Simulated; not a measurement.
# CF− (triplet): inputs that go wrong

2 inputs are run for CF− (triplet) as typed; the log has to tell whether the result can be used and what must change.

Program: an electronic-structure code, Gaussian basis. Level of theory: the settings change from run to run. These are calculated values, not measurements.

11 further runs of the same task are left out: 4 that didn't finish, 7 set aside as unsound or not needed.

**1. What is computed**

The geometry is a PBE0/def2-TZVPD stationary point (not a proven minimum) of the parent state, kept for this charge and spin.

2 atoms, charge -1, spin multiplicity 3.

Atoms are counted from 1 here; the program's logs count them from 0.

Bond lengths: C1–F2 1.399 Å.

**2. Attempt 1**

in.yaml reads:

```yaml
crystal:
  periodic: [false, false, false]
  atoms:
    - {symbol: C, position_ang: [0.000000, 0.000000, 0.000000]}
    - {symbol: F, position_ang: [0.000000, 0.000000, 1.399100]}
basis:
  gaussian: {orbitals: def2-SVPD}
total_charge: -1
magnetization: {spin_polarized: false, initial_magnetization: 2}
correlation: {method: sc_nevpt2, electrons: outside_noble_gas, diis_vectors: 12}
accuracy: high
```

Started as:

```sh
$ dft run in.yaml --threads 1 --pin off --events-out ev --progress --plain --max-ram 2393MiB
```

The log of the run:

```text
Error: "diis_vectors" apply only to coupled cluster; leave them out
```

It took 0.03 s on 1 thread of Arm Neoverse V1, shared host.

Diagnosis: The run was refused. It says: «"diis_vectors" apply only to coupled cluster».

**3. Attempt 2**

in.yaml reads:

```yaml
crystal:
  periodic: [false, false, false]
  atoms:
    - {symbol: C, position_ang: [0.000000, 0.000000, 0.000000]}
    - {symbol: F, position_ang: [0.000000, 0.000000, 1.399100]}
basis:
  gaussian: {orbitals: aug-cc-pVDZ}
total_charge: -1
magnetization: {spin_polarized: false, initial_magnetization: 2}
correlation: {method: ccsd_t, frozen_orbitals: {C: 9}}
scf: {lower_state_search: off}
```

Launched as before.

The log of the run:

```text
Functional definition: HF
  name "HF"
  cite "Fock, Z. Phys. 61, 126 (1930) doi:10.1007/BF01340294"
  parent pbe
  exchange = exact_x
  correlation = 0
these checks for a lower state are left out or cut short: stability, starts, cluster_reference, orbital_swaps, neighbouring_geometries, increment
Error: "frozen_orbitals" has no count for F
```

It took 0.03 s on 1 thread of Arm Neoverse V1, shared host.

What is wrong: The run was refused. The frozen-orbital counts are incomplete or too large. Fix: leave frozen_orbitals out, or give each element a count that its core has.

**4. Summary**

```
attempt                        level    ended                                                  cause    time
      1        'sc_nevpt2'/def2-SVPD  refused           "diis_vectors" apply only to coupled cluster  0.03 s
      2  CCSD(T) on ROHF/aug-cc-pVDZ  refused  the frozen-orbital counts are incomplete or too large  0.03 s
```

2 refused.
